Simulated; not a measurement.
According to the unnamed program at the r²SCAN level (PAW), Cs in the bcc (W type) structure (Im-3m) relaxes to a = 6.268 Å. Cs has 8 nearest neighbours from 5.43 Å (cubic).

Electronic character: metallic (no gap).

Measured, for comparison: a (Å) 6.039 [static lattice; 0 K; as given in Gábor I. Csonka, John P. Perdew, Adrienn Ruzsinszky et al., Physical Review B (2009), arXiv:0903.4037] against 6.268. The calculation is for a static lattice.

The cell was relaxed with r²SCAN under the symmetry of its start. Spin–orbit coupling is left out wherever it is not named.

Potentials: the later of the program's two PAW sets.
